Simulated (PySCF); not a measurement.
CH5Si, charge -1, singlet, at the geometry of the source list; PySCF with BLYP/def2-SV(P).

The PySCF input:
```python
from pyscf import gto, scf, dft

mol = gto.Mole()
mol.atom = '''
    C     0.000000    0.198748   -0.787253
    Si    0.000000    0.198748    1.092916
    H     0.000000   -0.821014   -1.179150
    H    -0.883140    0.708629   -1.179150
    H     0.883140    0.708629   -1.179150
    H    -1.204844   -0.496869    1.615895
    H     1.204844   -0.496869    1.615895
'''
mol.basis = 'def2-sv(p)'
mol.charge = -1
mol.spin = 0
mol.verbose = 4
mol.symmetry = True
mol.build()

mf = dft.RKS(mol)
mf.xc = 'blyp'
mf.irrep_nelec = {"A'": 22, 'A"': 4}
mf.kernel()
mf.analyze()
```

**Question.** Predict the main parts of the log of this PySCF run.

**Answer.** 
```
PySCF version 2.14.0

[INPUT] verbose = 4
[INPUT] num. atoms = 7
[INPUT] num. electrons = 26
[INPUT] charge = -1
[INPUT] spin (= nelec alpha-beta = 2S) = 0
[INPUT] symmetry True subgroup None
[INPUT] Mole.unit = angstrom
[INPUT] Symbol           X                Y                Z      unit          X                Y                Z       unit  Magmom
[...]
nuclear repulsion = 55.6378959245586
point group symmetry = Cs
symmetry origin: [0.         0.27041724 0.77642391]
symmetry axis x: [ 0.         -0.07181304  0.99741811]
symmetry axis y: [ 0.         -0.99741811 -0.07181304]
symmetry axis z: [1. 0. 0.]
num. orbitals of irrep A' = 29
num. orbitals of irrep A" = 13
number of shells = 24
number of NR pGTOs = 80
number of NR cGTOs = 42
basis = def2-sv(p)
ecp = {}

******** <class 'pyscf.dft.rks_symm.SymAdaptedRKS'> ********
method = SymAdaptedRKS
initial guess = minao
damping factor = 0
level_shift factor = 0
DIIS = <class 'pyscf.scf.diis.CDIIS'>
diis_start_cycle = 1
diis_space = 8
diis_damp = 0
SCF conv_tol = 1e-09
SCF conv_tol_grad = None
SCF max_cycles = 50
direct_scf = True
direct_scf_tol = 1e-13
XC library pyscf.dft.libxc version 7.1.2
    S. Lehtola, C. Steigemann, M. J. T. Oliveira, and M. A. L. Marques,  SoftwareX 7, 1–5 (2018)
XC functionals = blyp
    A. D. Becke,  Phys. Rev. A 38, 3098 (1988)
    C. Lee, W. Yang, and R. G. Parr,  Phys. Rev. B 37, 785 (1988)
    B. Miehlich, A. Savin, H. Stoll, and H. Preuss,  Chem. Phys. Lett. 157, 200 (1989)
radial grids:
    Treutler-Ahlrichs [JCP 102, 346 (1995); DOI:10.1063/1.469408] (M4) radial grids

becke partition: Becke, JCP 88, 2547 (1988); DOI:10.1063/1.454033
pruning grids: <function nwchem_prune>
grids dens level: 3
symmetrized grids: True
atomic radii adjust function: <function treutler_atomic_radii_adjust>
small_rho_cutoff = 0
Freeze 26 electrons in irreps ["A'", 'A"']
    0 free electrons in irreps
Set gradient conv threshold to 3.16228e-05
Initial guess from minao.
tot grids = 82344
init E= -330.23007939194
HOMO (A') = -0.00769095348341486  LUMO (A") = -0.343631513784618  gap/eV = -9.14141

WARN: A' HOMO -0.00769095348341486 > system LUMO -0.343631513784618

WARN: A" LUMO -0.343631513784618 < system HOMO -0.00769095348341486

cycle= 1 E= -329.487104168219  delta_E= 0.743  |g|=  0.7  |ddm|= 14.2
HOMO (A') = 0.163516058387176  LUMO (A") = 0.0290211141286978  gap/eV = -3.65979

WARN: A' HOMO 0.163516058387176 > system LUMO 0.0290211141286978

[...]
WARN: A' HOMO 0.185483008235329 > system LUMO -0.189511298500983

WARN: A" LUMO -0.189511298500983 < system HOMO 0.185483008235329

cycle= 14 E= -329.708287113424  delta_E= 6.67e-08  |g|= 0.000847  |ddm|= 0.0306
HOMO (A') = 0.185487903046448  LUMO (A") = -0.189496042988905  gap/eV = -10.20383

WARN: A' HOMO 0.185487903046448 > system LUMO -0.189496042988905

WARN: A" LUMO -0.189496042988905 < system HOMO 0.185487903046448

cycle= 15 E= -329.708287428993  delta_E= -3.16e-07  |g|= 0.000243  |ddm|= 0.0218
HOMO (A') = 0.185487339040827  LUMO (A") = -0.189500538477676  gap/eV = -10.20394

WARN: A' HOMO 0.185487339040827 > system LUMO -0.189500538477676

WARN: A" LUMO -0.189500538477676 < system HOMO 0.185487339040827

cycle= 16 E= -329.708287458375  delta_E= -2.94e-08  |g|= 1.41e-05  |ddm|= 0.00408
HOMO (A') = 0.185487055966906  LUMO (A") = -0.189501040211716  gap/eV = -10.20395

WARN: A' HOMO 0.185487055966906 > system LUMO -0.189501040211716

WARN: A" LUMO -0.189501040211716 < system HOMO 0.185487055966906

cycle= 17 E= -329.708287458454  delta_E= -7.85e-11  |g|= 5.82e-06  |ddm|= 0.000128
HOMO (A') = 0.185486925830636  LUMO (A") = -0.189502133277019  gap/eV = -10.20397

WARN: A' HOMO 0.185486925830636 > system LUMO -0.189502133277019

WARN: A" LUMO -0.189502133277019 < system HOMO 0.185486925830636

Extra cycle  E= -329.708287452484  delta_E= 5.97e-09  |g|= 0.000112  |ddm|= 0.00219
converged SCF energy = -329.708287452484
**** SCF Summaries ****
Total Energy =                        -329.708287452484399
Nuclear Repulsion Energy =              55.637895924558570
One-electron Energy =                 -569.175195794614183
Two-electron Energy =                  183.829012417571249
Two-electron Coulomb Energy =          211.920781430219904
DFT Exchange-Correlation Energy =      -28.091769012648644
HOMO-LUMO gap [eV] =                   -10.203972040655009
Wave-function symmetry = A'
occupancy for each irrep:     A'   A"
                              11    2
**** MO energy ****
[...]
 ** Mulliken pop on meta-lowdin orthogonal AOs  **
 ** Mulliken pop  **
 ** Mulliken atomic charges  **
charge of    0C =     -0.60376
charge of    1Si =     -0.60582
charge of    2H =     -0.08009
charge of    3H =      0.03542
charge of    4H =      0.03542
charge of    5H =      0.10941
charge of    6H =      0.10941

WARN: System has nonzero charge -1; the dipole moment is origin-dependent.
Location of origin: [0. 0. 0.]

Dipole moment(X, Y, Z, Debye): -0.00000, -4.32584, -0.26811
```
